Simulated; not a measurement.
# BNHS (doublet): PBE, BLYP, r2SCAN, B97M-V, PBE0, B3LYP, wB97M-V, B2PLYP over vertical spin and charge gaps, def2-QZVPP

Aim: run BNHS (doublet) with these functionals over vertical spin and charge gaps, and hold them against the top wave-function level at the same points.

Program: an electronic-structure code, Gaussian basis. Level of theory: def2-QZVPP, all electrons in the functionals, frozen cores in the correlation of double hybrids and RPA. These are calculated values, not measurements.

To be run: PBE, BLYP, r2SCAN, B97M-V, PBE0, B3LYP, wB97M-V, B2PLYP, at charge 0, doublet; charge 0, quartet; charge 1, singlet; charge 1, triplet.

2 further runs of the same task are left out: 2 set aside as unsound or not needed.

### 1 What is computed

The geometry is a PBE0/def2-TZVP stationary point (not a proven minimum).

4 atoms, charge 0, spin multiplicity 2.

Atoms are counted from 1 here; the program's logs count them from 0.

Bond lengths: B1–N2 1.256 Å, B1–H4 1.170 Å, N2–S3 1.585 Å. Angles: N2–B1–H4 180.0°, B1–N2–S3 180.0°.

No dispersion term is added; B97M-V, wB97M-V hold VV10 nonlocal correlation. B3LYP takes the VWN-RPA correlation.

The geometry shown and the zero of energy belong to the point charge 0, doublet. The yardstick, UCCSD(T), and other wave-function levels (R restricted, U unrestricted, valence and pair active spaces) come from earlier runs.

### 2 PBE, charge 0, doublet

in.yaml reads:

```yaml
crystal:
  periodic: [false, false, false]
  atoms:
    - {symbol: B, position_ang: [0.000000, 0.000000, 0.731700]}
    - {symbol: N, position_ang: [0.000000, 0.000000, -0.524000]}
    - {symbol: S, position_ang: [0.000000, 0.000000, -2.109200]}
    - {symbol: H, position_ang: [0.000000, 0.000000, 1.901500]}
basis:
  gaussian: {orbitals: "def2-QZVPP.json"}
magnetization: {spin_polarized: true, initial_magnetization: 1}
hamiltonian: {xc: {name: PBE}}
output: {orbitals: {seedname: orbitals}}
```

The run is started by

```sh
> dft run in.yaml --threads 1 --pin off --events-out ev --progress --plain --max-ram 2393MiB
```

The program printed, shortened:

```text
Functional definition: PBE
  name "PBE"
  cite "Perdew, Burke & Ernzerhof, Phys. Rev. Lett. 77, 3865 (1996) doi:10.1103/PhysRevLett.77.3865"
  parent pbe
[...]
754 factors; their error is unknown
[...]
mean field -13010.87267939 eV, -478.1407518813 hartree, gradient 5.5e-5 eV, S^2 0.753672; 1 other end points of the search recorded, 0 dependent functions left out
reference -13010.87271970 eV, -478.1407533628 hartree; 15, 14 occupied and 199, 200 virtual orbitals, 754 factors
Total energy: -13010.87271970 eV, -478.1407533628 hartree
```

Run time: 13 s. Hardware: 1 thread of Arm Neoverse N1, shared host; peak memory 0.36 GiB.

From the report: ⟨S²⟩ of the determinant 0.754 (pure doublet: 0.75).

### 3 PBE, charge 0, quartet

Changes to in.yaml since step 2:

```diff
@@ -9,3 +9,3 @@
   gaussian: {orbitals: "def2-QZVPP.json"}
-magnetization: {spin_polarized: true, initial_magnetization: 1}
+magnetization: {spin_polarized: true, initial_magnetization: 3}
 hamiltonian: {xc: {name: PBE}}
```

The command is unchanged.

The program printed, shortened:

```text
Functional definition: PBE
  name "PBE"
  cite "Perdew, Burke & Ernzerhof, Phys. Rev. Lett. 77, 3865 (1996) doi:10.1103/PhysRevLett.77.3865"
  parent pbe
[...]
754 factors; their error is unknown
[...]
mean field -13006.81646522 eV, -477.9916887601 hartree, gradient 6.4e-6 eV, S^2 3.757878; 10 other end points of the search recorded, 0 dependent functions left out
reference -13006.81650678 eV, -477.9916902872 hartree; 16, 13 occupied and 198, 201 virtual orbitals, 754 factors
Total energy: -13006.81650678 eV, -477.9916902872 hartree
```

Wall time 66 s (1 thread of Arm Neoverse N1, shared host); peak memory 0.48 GiB.

From the report: ⟨S²⟩ of the determinant 3.758 (pure quartet: 3.75).

From charge 0, doublet: +93.5 kcal/mol.

### 4 PBE, charge 1, singlet

Changes to in.yaml since step 3:

```diff
@@ -9,3 +9,4 @@
   gaussian: {orbitals: "def2-QZVPP.json"}
-magnetization: {spin_polarized: true, initial_magnetization: 3}
+total_charge: 1
+magnetization: {spin_polarized: true, initial_magnetization: 0}
 hamiltonian: {xc: {name: PBE}}
```

Same command.

The program printed, shortened:

```text
Functional definition: PBE
  name "PBE"
  cite "Perdew, Burke & Ernzerhof, Phys. Rev. Lett. 77, 3865 (1996) doi:10.1103/PhysRevLett.77.3865"
  parent pbe
[...]
754 factors; their error is unknown
[...]
mean field -13002.06782020 eV, -477.8171792744 hartree, gradient 2.0e-5 eV, S^2 1.006440; 7 other end points of the search recorded, 0 dependent functions left out
reference -13002.06785803 eV, -477.8171806644 hartree; 14, 14 occupied and 200, 200 virtual orbitals, 754 factors
Total energy: -13002.06785803 eV, -477.8171806644 hartree
```

It took 46 s on 1 thread of Arm Neoverse N1, shared host; peak memory 0.47 GiB.

From the report: ⟨S²⟩ of the determinant 1.006 (pure singlet: 0.00). The determinant is far from a pure spin state, so its energy mixes those of several spin states (harmless only where they are near-degenerate, as at dissociation).

From charge 0, doublet: +203.0 kcal/mol.

### 5 PBE, charge 1, triplet

Changes to in.yaml since step 4:

```diff
@@ -10,3 +10,3 @@
 total_charge: 1
-magnetization: {spin_polarized: true, initial_magnetization: 0}
+magnetization: {spin_polarized: true, initial_magnetization: 2}
 hamiltonian: {xc: {name: PBE}}
```

Same command.

The program printed, shortened:

```text
Functional definition: PBE
  name "PBE"
  cite "Perdew, Burke & Ernzerhof, Phys. Rev. Lett. 77, 3865 (1996) doi:10.1103/PhysRevLett.77.3865"
  parent pbe
[...]
754 factors; their error is unknown
[...]
mean field -13002.31418315 eV, -477.8262329455 hartree, gradient 2.4e-5 eV, S^2 2.005186; 0 other end points of the search recorded, 0 dependent functions left out
reference -13002.31422188 eV, -477.8262343691 hartree; 15, 13 occupied and 199, 201 virtual orbitals, 754 factors
Total energy: -13002.31422188 eV, -477.8262343691 hartree
```

Wall time 8.5 s (1 thread of Arm Neoverse N1, shared host).

From the report: ⟨S²⟩ of the determinant 2.005 (pure triplet: 2.00).

From charge 0, doublet: +197.4 kcal/mol.

### 6 BLYP, charge 0, doublet

Changes to in.yaml since step 5:

```diff
@@ -9,5 +9,3 @@
   gaussian: {orbitals: "def2-QZVPP.json"}
-total_charge: 1
-magnetization: {spin_polarized: true, initial_magnetization: 2}
-hamiltonian: {xc: {name: PBE}}
-output: {orbitals: {seedname: orbitals}}
+magnetization: {spin_polarized: true, initial_magnetization: 1}
+hamiltonian: {xc: {name: BLYP}}
```

Same command.

The program printed, shortened:

```text
Functional definition: BLYP
  name "BLYP"
  cite "Becke, Phys. Rev. A 38, 3098 (1988) doi:10.1103/PhysRevA.38.3098"
  cite "Lee, Yang & Parr, Phys. Rev. B 37, 785 (1988) doi:10.1103/PhysRevB.37.785"
[...]
754 factors; their error is unknown
[...]
mean field -13017.97659169 eV, -478.4018158432 hartree, gradient 1.9e-5 eV, S^2 0.752964; 1 other end points of the search recorded, 0 dependent functions left out
reference -13017.97688605 eV, -478.4018266608 hartree; 15, 14 occupied and 199, 200 virtual orbitals, 754 factors
Total energy: -13017.97688605 eV, -478.4018266608 hartree
```

Wall time 14 s (1 thread of Arm Neoverse N1, shared host); peak memory 0.36 GiB.

From the report: ⟨S²⟩ of the determinant 0.753 (pure doublet: 0.75).

### 7 BLYP, charge 0, quartet

Changes to in.yaml since step 6:

```diff
@@ -9,3 +9,3 @@
   gaussian: {orbitals: "def2-QZVPP.json"}
-magnetization: {spin_polarized: true, initial_magnetization: 1}
+magnetization: {spin_polarized: true, initial_magnetization: 3}
 hamiltonian: {xc: {name: BLYP}}
```

Same command.

The program printed, shortened:

```text
Functional definition: BLYP
  name "BLYP"
  cite "Becke, Phys. Rev. A 38, 3098 (1988) doi:10.1103/PhysRevA.38.3098"
  cite "Lee, Yang & Parr, Phys. Rev. B 37, 785 (1988) doi:10.1103/PhysRevB.37.785"
[...]
754 factors; their error is unknown
[...]
mean field -13013.87184635 eV, -478.2509692342 hartree, gradient 9.7e-6 eV, S^2 3.756612; 11 other end points of the search recorded, 0 dependent functions left out
reference -13013.87212571 eV, -478.2509795006 hartree; 16, 13 occupied and 198, 201 virtual orbitals, 754 factors
Total energy: -13013.87212571 eV, -478.2509795006 hartree
```

Wall time 65 s (1 thread of Arm Neoverse N1, shared host); peak memory 0.48 GiB.

From the report: ⟨S²⟩ of the determinant 3.757 (pure quartet: 3.75).

From charge 0, doublet: +94.7 kcal/mol.

### 8 BLYP, charge 1, singlet

Changes to in.yaml since step 7:

```diff
@@ -9,3 +9,4 @@
   gaussian: {orbitals: "def2-QZVPP.json"}
-magnetization: {spin_polarized: true, initial_magnetization: 3}
+total_charge: 1
+magnetization: {spin_polarized: true, initial_magnetization: 0}
 hamiltonian: {xc: {name: BLYP}}
```

Launched as before.

The program printed, shortened:

```text
Functional definition: BLYP
  name "BLYP"
  cite "Becke, Phys. Rev. A 38, 3098 (1988) doi:10.1103/PhysRevA.38.3098"
  cite "Lee, Yang & Parr, Phys. Rev. B 37, 785 (1988) doi:10.1103/PhysRevB.37.785"
[...]
754 factors; their error is unknown
[...]
mean field -13009.32752186 eV, -478.0839683895 hartree, gradient 2.1e-5 eV, S^2 1.005523; 8 other end points of the search recorded, 0 dependent functions left out
reference -13009.32780759 eV, -478.0839788899 hartree; 14, 14 occupied and 200, 200 virtual orbitals, 754 factors
Total energy: -13009.32780759 eV, -478.0839788899 hartree
```

Wall time 55 s (1 thread of Arm Neoverse N1, shared host); peak memory 0.46 GiB.

From the report: ⟨S²⟩ of the determinant 1.006 (pure singlet: 0.00). The determinant is far from a pure spin state, so its energy mixes those of several spin states (harmless only where they are near-degenerate, as at dissociation).

From charge 0, doublet: +199.5 kcal/mol.

### 9 BLYP, charge 1, triplet

Changes to in.yaml since step 8:

```diff
@@ -10,3 +10,3 @@
 total_charge: 1
-magnetization: {spin_polarized: true, initial_magnetization: 0}
+magnetization: {spin_polarized: true, initial_magnetization: 2}
 hamiltonian: {xc: {name: BLYP}}
```

The command is unchanged.

The program printed, shortened:

```text
Functional definition: BLYP
  name "BLYP"
  cite "Becke, Phys. Rev. A 38, 3098 (1988) doi:10.1103/PhysRevA.38.3098"
  cite "Lee, Yang & Parr, Phys. Rev. B 37, 785 (1988) doi:10.1103/PhysRevB.37.785"
[...]
754 factors; their error is unknown
[...]
mean field -13009.54625495 eV, -478.0920066824 hartree, gradient 2.5e-5 eV, S^2 2.004122; 0 other end points of the search recorded, 0 dependent functions left out
reference -13009.54654084 eV, -478.0920171885 hartree; 15, 13 occupied and 199, 201 virtual orbitals, 754 factors
Total energy: -13009.54654084 eV, -478.0920171885 hartree
```

It took 11 s on 1 thread of Arm Neoverse N1, shared host.

From the report: ⟨S²⟩ of the determinant 2.004 (pure triplet: 2.00).

From charge 0, doublet: +194.4 kcal/mol.

### 10 r2SCAN, charge 0, doublet

Changes to in.yaml since step 9:

```diff
@@ -9,4 +9,3 @@
   gaussian: {orbitals: "def2-QZVPP.json"}
-total_charge: 1
-magnetization: {spin_polarized: true, initial_magnetization: 2}
-hamiltonian: {xc: {name: BLYP}}
+magnetization: {spin_polarized: true, initial_magnetization: 1}
+hamiltonian: {xc: {name: r2SCAN}}
```

Same command.

The program printed, shortened:

```text
Functional definition: r2SCAN
  name "r2SCAN"
  cite "Furness, Kaplan, Ning, Perdew & Sun, J. Phys. Chem. Lett. 11, 8208 (2020) doi:10.1021/acs.jpclett.0c02405"
  cite "Furness, Kaplan, Ning, Perdew & Sun, J. Phys. Chem. Lett. 11, 9248 (2020) doi:10.1021/acs.jpclett.0c03077"
  parent r2scan
[...]
754 factors; their error is unknown
[...]
mean field -13016.17657211 eV, -478.3356663437 hartree, gradient 5.3e-5 eV, S^2 0.759285; 1 other end points of the search recorded, 0 dependent functions left out
reference -13016.17658806 eV, -478.3356669298 hartree; 15, 14 occupied and 199, 200 virtual orbitals, 754 factors
Total energy: -13016.17658806 eV, -478.3356669298 hartree
```

Run time: 28 s. Hardware: 1 thread of Arm Neoverse N1, shared host; peak memory 0.41 GiB.

From the report: ⟨S²⟩ of the determinant 0.759 (pure doublet: 0.75).

### 11 r2SCAN, charge 0, quartet

Changes to in.yaml since step 10:

```diff
@@ -9,3 +9,3 @@
   gaussian: {orbitals: "def2-QZVPP.json"}
-magnetization: {spin_polarized: true, initial_magnetization: 1}
+magnetization: {spin_polarized: true, initial_magnetization: 3}
 hamiltonian: {xc: {name: r2SCAN}}
```

The command is unchanged.

The program printed, shortened:

```text
Functional definition: r2SCAN
  name "r2SCAN"
  cite "Furness, Kaplan, Ning, Perdew & Sun, J. Phys. Chem. Lett. 11, 8208 (2020) doi:10.1021/acs.jpclett.0c02405"
  cite "Furness, Kaplan, Ning, Perdew & Sun, J. Phys. Chem. Lett. 11, 9248 (2020) doi:10.1021/acs.jpclett.0c03077"
  parent r2scan
[...]
754 factors; their error is unknown
[...]
mean field -13012.18107769 eV, -478.1888346320 hartree, gradient 5.0e-6 eV, S^2 3.769222; 6 other end points of the search recorded, 0 dependent functions left out
reference -13012.18109520 eV, -478.1888352756 hartree; 16, 13 occupied and 198, 201 virtual orbitals, 754 factors
Total energy: -13012.18109520 eV, -478.1888352756 hartree
```

Run time: 64 s. Hardware: 1 thread of Arm Neoverse N1, shared host; peak memory 0.44 GiB.

From the report: ⟨S²⟩ of the determinant 3.769 (pure quartet: 3.75).

From charge 0, doublet: +92.1 kcal/mol.

### 12 r2SCAN, charge 1, singlet

Changes to in.yaml since step 11:

```diff
@@ -9,3 +9,4 @@
   gaussian: {orbitals: "def2-QZVPP.json"}
-magnetization: {spin_polarized: true, initial_magnetization: 3}
+total_charge: 1
+magnetization: {spin_polarized: true, initial_magnetization: 0}
 hamiltonian: {xc: {name: r2SCAN}}
```

The command is unchanged.

The program printed, shortened:

```text
Functional definition: r2SCAN
  name "r2SCAN"
  cite "Furness, Kaplan, Ning, Perdew & Sun, J. Phys. Chem. Lett. 11, 8208 (2020) doi:10.1021/acs.jpclett.0c02405"
  cite "Furness, Kaplan, Ning, Perdew & Sun, J. Phys. Chem. Lett. 11, 9248 (2020) doi:10.1021/acs.jpclett.0c03077"
  parent r2scan
[...]
754 factors; their error is unknown
[...]
mean field -13007.39494879 eV, -478.0129476391 hartree, gradient 2.1e-5 eV, S^2 1.015045; 6 other end points of the search recorded, 0 dependent functions left out
reference -13007.39496263 eV, -478.0129481478 hartree; 14, 14 occupied and 200, 200 virtual orbitals, 754 factors
Total energy: -13007.39496263 eV, -478.0129481478 hartree
```

Run time: 83 s. Hardware: 1 thread of Arm Neoverse N1, shared host; peak memory 0.49 GiB.

From the report: ⟨S²⟩ of the determinant 1.015 (pure singlet: 0.00). The determinant is far from a pure spin state, so its energy mixes those of several spin states (harmless only where they are near-degenerate, as at dissociation).

From charge 0, doublet: +202.5 kcal/mol.

### 13 r2SCAN, charge 1, triplet

Changes to in.yaml since step 12:

```diff
@@ -10,3 +10,3 @@
 total_charge: 1
-magnetization: {spin_polarized: true, initial_magnetization: 0}
+magnetization: {spin_polarized: true, initial_magnetization: 2}
 hamiltonian: {xc: {name: r2SCAN}}
```

Same command.

The program printed, shortened:

```text
Functional definition: r2SCAN
  name "r2SCAN"
  cite "Furness, Kaplan, Ning, Perdew & Sun, J. Phys. Chem. Lett. 11, 8208 (2020) doi:10.1021/acs.jpclett.0c02405"
  cite "Furness, Kaplan, Ning, Perdew & Sun, J. Phys. Chem. Lett. 11, 9248 (2020) doi:10.1021/acs.jpclett.0c03077"
  parent r2scan
[...]
754 factors; their error is unknown
[...]
mean field -13007.67228527 eV, -478.0231395668 hartree, gradient 3.9e-5 eV, S^2 2.011985; 0 other end points of the search recorded, 0 dependent functions left out
reference -13007.67229928 eV, -478.0231400815 hartree; 15, 13 occupied and 199, 201 virtual orbitals, 754 factors
Total energy: -13007.67229928 eV, -478.0231400815 hartree
```

Wall time 17 s (1 thread of Arm Neoverse N1, shared host); peak memory 0.28 GiB.

From the report: ⟨S²⟩ of the determinant 2.012 (pure triplet: 2.00).

From charge 0, doublet: +196.1 kcal/mol.

### 14 B97M-V, charge 0, doublet

Changes to in.yaml since step 13:

```diff
@@ -9,4 +9,3 @@
   gaussian: {orbitals: "def2-QZVPP.json"}
-total_charge: 1
-magnetization: {spin_polarized: true, initial_magnetization: 2}
-hamiltonian: {xc: {name: r2SCAN}}
+magnetization: {spin_polarized: true, initial_magnetization: 1}
+hamiltonian: {xc: {name: B97M-V}}
```

Same command.

The program printed, shortened:

```text
Functional definition: B97M-V
  name "B97M-V"
  cite "Mardirossian & Head-Gordon, J. Chem. Phys. 142, 074111 (2015) doi:10.1063/1.4907719"
  cite "Becke, J. Chem. Phys. 107, 8554 (1997) doi:10.1063/1.475007"
  cite "Vydrov & Van Voorhis, J. Chem. Phys. 133, 244103 (2010) doi:10.1063/1.3521275"
  # Of w^i u^j: cxij and so on, Table III.
[...]
  gx(w, u) = cx00 + cx01*u + cx02*u^2 + (cx10 + cx11*u)*w
[...]
  gos(w, u) = cos00 + cos01*u + cos03*u^3 + cos10*w + cos32*w^3*u^2
[...]
      + integral(e_c_pw_mod_opposite_spin*gos(b97_w_opposite, b97_u_opposite)) + vv10(b, c)
754 factors; their error is unknown
[...]
mean field -13015.37424053 eV, -478.3061812021 hartree, gradient 5.7e-5 eV, S^2 0.755507; 1 other end points of the search recorded, 0 dependent functions left out
reference -13015.37429942 eV, -478.3061833662 hartree; 15, 14 occupied and 199, 200 virtual orbitals, 754 factors
Total energy: -13015.37429942 eV, -478.3061833662 hartree
```

Run time: 46 s. Hardware: 1 thread of Arm Neoverse N1, shared host; peak memory 0.46 GiB.

From the report: ⟨S²⟩ of the determinant 0.756 (pure doublet: 0.75).

(Part 1 of 3 ends here.)
